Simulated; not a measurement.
# CHBSi (singlet): one geometry, many settings at a displaced geometry (v1), part 2 of 2

Gaussian basis; the settings change from run to run. Earlier steps stand in the parts before.

## Step 9: CCSD/def2-SVP

The input, in.yaml:

```yaml
crystal:
  periodic: [false, false, false]
  atoms:
    - {symbol: B, position_ang: [-0.009373, 0.714744, 1.011329]}
    - {symbol: Si, position_ang: [-0.010206, 0.008444, -0.678039]}
    - {symbol: C, position_ang: [0.037758, -0.645929, 0.857208]}
    - {symbol: H, position_ang: [-0.065019, -0.204575, -2.168867]}
basis:
  gaussian: {orbitals: def2-SVP}
magnetization: {spin_polarized: true, initial_magnetization: 0}
hamiltonian: {xc: {name: PBE}}
correlation: {method: ccsd, electrons: outside_noble_gas}
accuracy: high
scf: {lower_state_search: light}
```

Command:

```
$ dft run in.yaml --threads 1 --pin off --events-out ev --progress --plain --max-ram 2393MiB
```

The log of the run:

```text
Functional definition: PBE
  name "PBE"
  cite "Perdew, Burke & Ernzerhof, Phys. Rev. Lett. 77, 3865 (1996) doi:10.1103/PhysRevLett.77.3865"
  parent pbe
  parameter kappa = 0.804
  parameter beta = 0.06672455060314922
  exchange = pbe_x(kappa = kappa, mu = beta*pi^2/3)
  correlation = pbe_c(beta = beta)
1068 factors; integrals over basis functions are off by at most 3.7e-9 eV
mean field evaluation 1: about -9577.3197 eV, gradient 4.7e1 eV
mean field evaluation 2: about -9577.3133 eV, gradient 4.7e1 eV
mean field evaluation 4: about -9587.0052 eV, gradient 1.9e1 eV
mean field evaluation 8: about -9590.5984 eV, gradient 1.9e0 eV
mean field evaluation 16: about -9590.6239 eV, gradient 9.8e-4 eV
mean field evaluation 32: about -9590.6239 eV, gradient 1.6e-2 eV
mean field evaluation 64: about -9589.3911 eV, gradient 2.8e0 eV
mean field evaluation 96: about -9564.1666 eV, gradient 1.8e1 eV
mean field -9590.62392946 eV, -352.4489286492 hartree, gradient 2.7e-8 eV, S^2 0.007769; 5 other end points of the search recorded, 0 dependent functions left out
7 core orbitals not correlated: weight in the atoms' cores, before any rotation towards them, 1.000 or more for the frozen orbitals, at most 0.000 for the correlated occupied ones
reference -9569.11876061 eV, -351.6586282708 hartree; 6, 6 occupied and 38, 38 virtual orbitals, 1068 factors
second order -8.88018814 eV of doubles, -0.41921568 eV of singles
cycle   1  -8.71002080 eV  change    5.8e-1 eV  update   1.2e-1
cycle   2  -9.11042175 eV  change   -4.0e-1 eV  update   4.3e-2
cycle   3  -9.21514181 eV  change   -1.0e-1 eV  update   2.0e-2
cycle   4  -9.22080265 eV  change   -5.7e-3 eV  update   8.2e-3
cycle   5  -9.22327832 eV  change   -2.5e-3 eV  update   4.8e-3
cycle   6  -9.22183975 eV  change    1.4e-3 eV  update   2.5e-3
cycle   7  -9.22219930 eV  change   -3.6e-4 eV  update   1.6e-3
cycle   8  -9.22298086 eV  change   -7.8e-4 eV  update   1.3e-3
cycle   9  -9.22262490 eV  change    3.6e-4 eV  update   8.0e-4
cycle  10  -9.22267330 eV  change   -4.8e-5 eV  update   3.5e-4
cycle  11  -9.22292785 eV  change   -2.5e-4 eV  update   1.5e-4
cycle  12  -9.22283704 eV  change    9.1e-5 eV  update   7.8e-5
cycle  13  -9.22290501 eV  change   -6.8e-5 eV  update   4.1e-5
cycle  14  -9.22287723 eV  change    2.8e-5 eV  update   2.2e-5
cycle  15  -9.22286960 eV  change    7.6e-6 eV  update   1.0e-5
cycle  16  -9.22287950 eV  change   -9.9e-6 eV  update   4.2e-6
cycle  17  -9.22287817 eV  change    1.3e-6 eV  update   2.2e-6
cycle  18  -9.22287795 eV  change    2.2e-7 eV  update   5.8e-7
cycle  19  -9.22287766 eV  change    2.9e-7 eV  update   2.6e-7
cycle  20  -9.22287745 eV  change    2.1e-7 eV  update   1.1e-7
cycle  21  -9.22287745 eV  change   -8.0e-9 eV  update   6.2e-8
cycle  22  -9.22287747 eV  change   -1.8e-8 eV  update   4.6e-8
cycle  23  -9.22287765 eV  change   -1.8e-7 eV  update   1.9e-7
cycle  24  -9.22287769 eV  change   -3.4e-8 eV  update   7.3e-8
cycle  25  -9.22287773 eV  change   -4.1e-8 eV  update   3.4e-8
cycle  26  -9.22287774 eV  change   -6.7e-9 eV  update   1.8e-8
cycle  27  -9.22287774 eV  change   -6.6e-9 eV  update   1.0e-8
cycle  28  -9.22287775 eV  change   -3.2e-9 eV  update   7.2e-9
cycle  29  -9.22287775 eV  change  -6.4e-11 eV  update   4.7e-9
cycle  30  -9.22287775 eV  change  -3.2e-10 eV  update   2.9e-9
cycle  31  -9.22287775 eV  change  -2.2e-10 eV  update   1.7e-9
cycle  32  -9.22287775 eV  change  -4.2e-10 eV  update   1.0e-9
WARN: the results are in doubt because among natural orbitals full CI differs from the method by -0.125 eV
Total energy: -9578.34163836 eV, -351.9975627765 hartree
In doubt: among natural orbitals full CI differs from the method by -0.125 eV
```

It took 9 s on 1 thread of Intel Xeon 6975P-C, shared host; peak memory 0.25 GiB.

From the report: ⟨S²⟩ of the determinant 0.008 (pure singlet: 0.00); correlation -9.2229 eV; T1 0.017; largest double amplitude 0.15. The orbitals are Kohn-Sham ones, so correlation energy and T1 don't compare with those on Hartree-Fock orbitals. Mind the lines of doubt at the end of the log.

## Step 10: CCSDTQ/STO-3G

The input, in.yaml:

```yaml
crystal:
  periodic: [false, false, false]
  atoms:
    - {symbol: B, position_ang: [-0.009373, 0.714744, 1.011329]}
    - {symbol: Si, position_ang: [-0.010206, 0.008444, -0.678039]}
    - {symbol: C, position_ang: [0.037758, -0.645929, 0.857208]}
    - {symbol: H, position_ang: [-0.065019, -0.204575, -2.168867]}
basis:
  gaussian: {orbitals: STO-3G}
magnetization: {spin_polarized: false}
hamiltonian: {xc: {name: PBE0}}
correlation: {method: ccsdtq, electrons: outside_noble_gas}
accuracy: high
output: {forces: true}
```

Same command.

The log of the run:

```text
Functional definition: PBE0
  name "PBE0"
  cite "Adamo & Barone, J. Chem. Phys. 110, 6158 (1999) doi:10.1063/1.478522"
  cite "Perdew, Burke & Ernzerhof, Phys. Rev. Lett. 77, 3865 (1996) doi:10.1103/PhysRevLett.77.3865"
  parent pbe
  parameter a = 0.25
  parameter kappa = 0.804
  parameter beta = 0.06672455060314922
  exchange = (1 - a)*pbe_x(kappa = kappa, mu = beta*pi^2/3) + a*exact_x
  correlation = pbe_c(beta = beta)
370 factors; integrals over basis functions are off by at most 1.5e-8 eV
mean field evaluation 1: about -9474.6053 eV, gradient 3.7e1 eV
mean field evaluation 2: about -9474.5601 eV, gradient 3.7e1 eV
mean field evaluation 4: about -9477.8832 eV, gradient 2.7e1 eV
mean field evaluation 8: about -9480.5757 eV, gradient 1.2e-1 eV
mean field evaluation 16: about -9480.5734 eV, gradient 3.8e-6 eV
mean field evaluation 32: about -9476.5677 eV, gradient 1.1e-3 eV
mean field -9480.57340021 eV, -348.4046462942 hartree, gradient 2.7e-8 eV, S^2 0.000000; 1 other end points of the search recorded, 0 dependent functions left out; unrestricted orbitals would lower it
unrestricted determinant -9460.63282135 eV, -347.6718435374 hartree, S^2 1.0259
7 core orbitals not correlated: weight in the atoms' cores, before any rotation towards them, 0.999 or more for the frozen orbitals, at most 0.000 for the correlated occupied ones
reference -9458.59709023 eV, -347.5970317987 hartree; 6, 6 occupied and 7, 7 virtual orbitals, 370 factors
second order -5.89618699 eV of doubles, -0.12632935 eV of singles
cycle   1  -5.66046289 eV  change    3.5e-1 eV  update   1.6e-1
cycle   2  -6.22973981 eV  change   -5.7e-1 eV  update   1.1e-1
cycle   3  -6.77400535 eV  change   -5.4e-1 eV  update   5.4e-2
cycle   4  -6.79938762 eV  change   -2.5e-2 eV  update   2.8e-2
cycle   5  -6.90224371 eV  change   -1.0e-1 eV  update   1.9e-2
cycle   6  -6.90904930 eV  change   -6.8e-3 eV  update   8.3e-3
cycle   7  -6.89945729 eV  change    9.6e-3 eV  update   5.0e-3
cycle   8  -6.89700576 eV  change    2.5e-3 eV  update   2.0e-3
cycle   9  -6.90141058 eV  change   -4.4e-3 eV  update   1.1e-3
cycle  10  -6.90113964 eV  change    2.7e-4 eV  update   4.8e-4
cycle  11  -6.90064119 eV  change    5.0e-4 eV  update   2.3e-4
cycle  12  -6.90122566 eV  change   -5.8e-4 eV  update   1.4e-4
cycle  13  -6.90106212 eV  change    1.6e-4 eV  update   6.4e-5
cycle  14  -6.90110212 eV  change   -4.0e-5 eV  update   3.3e-5
cycle  15  -6.90107136 eV  change    3.1e-5 eV  update   2.0e-5
cycle  16  -6.90107295 eV  change   -1.6e-6 eV  update   1.2e-5
cycle  17  -6.90109128 eV  change   -1.8e-5 eV  update   6.6e-6
cycle  18  -6.90109294 eV  change   -1.7e-6 eV  update   4.2e-6
cycle  19  -6.90108611 eV  change    6.8e-6 eV  update   2.7e-6
cycle  20  -6.90108680 eV  change   -6.9e-7 eV  update   1.5e-6
cycle  21  -6.90108630 eV  change    4.9e-7 eV  update   9.2e-7
cycle  22  -6.90108725 eV  change   -9.5e-7 eV  update   5.5e-7
cycle  23  -6.90108728 eV  change   -2.7e-8 eV  update   2.7e-7
cycle  24  -6.90108709 eV  change    1.8e-7 eV  update   1.6e-7
cycle  25  -6.90108711 eV  change   -1.6e-8 eV  update   1.0e-7
cycle  26  -6.90108717 eV  change   -6.2e-8 eV  update   1.0e-7
cycle  27  -6.90108706 eV  change    1.1e-7 eV  update   6.5e-8
cycle  28  -6.90108707 eV  change   -5.2e-9 eV  update   3.8e-8
cycle  29  -6.90108703 eV  change    3.7e-8 eV  update   2.8e-8
cycle  30  -6.90108704 eV  change   -6.5e-9 eV  update   1.5e-8
cycle  31  -6.90108703 eV  change    5.2e-9 eV  update   1.2e-8
cycle  32  -6.90108703 eV  change    4.5e-9 eV  update   9.0e-9
cycle  33  -6.90108702 eV  change    7.9e-9 eV  update   7.6e-9
cycle  34  -6.90108701 eV  change    1.2e-8 eV  update   6.8e-9
cycle  35  -6.90108699 eV  change    1.5e-8 eV  update   5.4e-9
cycle  36  -6.90108698 eV  change    8.1e-9 eV  update   2.6e-9
cycle  37  -6.90108699 eV  change   -1.2e-9 eV  update   1.5e-9
cycle  38  -6.90108699 eV  change   -1.3e-9 eV  update  8.7e-10
cycle  39  -6.90108699 eV  change   2.1e-10 eV  update  4.9e-10
the calculation of the forces begins
Total energy: -9465.49817722 eV, -347.8506420677 hartree
Atom 0 at    -0.009373     0.714744     1.011329 Å, force    -0.111159     3.442286     0.003980 eV/Å
Atom 1 at    -0.010206     0.008444    -0.678039 Å, force    -0.128516     1.484348    -2.309475 eV/Å
Atom 2 at     0.037758    -0.645929     0.857208 Å, force     0.188288    -4.724591     1.469593 eV/Å
Atom 3 at    -0.065019    -0.204575    -2.168867 Å, force     0.051386    -0.202043     0.835902 eV/Å
Dipole moment:    -0.005087     0.017698    -0.516338 e Å
```

It took 11 s on 1 thread of Intel Xeon 6975P-C, shared host.

From the report: correlation -6.9011 eV; T1 0.023; largest double amplitude 0.39. The orbitals are Kohn-Sham ones, so correlation energy and T1 don't compare with those on Hartree-Fock orbitals.

## Step 11: All runs side by side

 † marks a result that the program doubts.

```csv
level,correlated,functions,energy (eV),time
"CASSCF(6,4)/6-31G (lowest root of an average, beside a point charge)",,33,-9571.7230,0.9 s
HF/cc-pVDZ,,51,-9573.6554,0.21 s
"CCSD/6-31G* (on B3LYP orbitals, relativity set) †",all,51,-9597.4927,2.9 s
MP2 on RHF/6-31G,valence,33,-9576.6402,0.3 s
CISDT/STO-3G,outside noble gas,20,-9464.6575,0.33 s
BCCD on RHF/def2-SVP †,valence,51,-9578.4717,0.63 s
BCCD(T) on UHF/cc-pVDZ,outside noble gas,51,-9582.9113,5.5 s
CCSD/def2-SVP (on PBE orbitals) †,outside noble gas,51,-9578.3416,9 s
CCSDTQ/STO-3G (on PBE0 orbitals),outside noble gas,20,-9465.4982,11 s
```

## Step 12: Summary of results

This closing draws on all 2 parts.

| quantity | value |
| --- | --- |
| runs | 9 |
| quickest | HF/cc-pVDZ, 0.21 s |
| slowest | CCSDTQ/STO-3G (on PBE0 orbitals), 11 s |

**Reading.** Total energies in different bases, with other cores or another treatment of relativity can't be set against each other. CCSDTQ/STO-3G (on PBE0 orbitals) took 52 times as long as HF/cc-pVDZ; the jobs differ in more than the method.
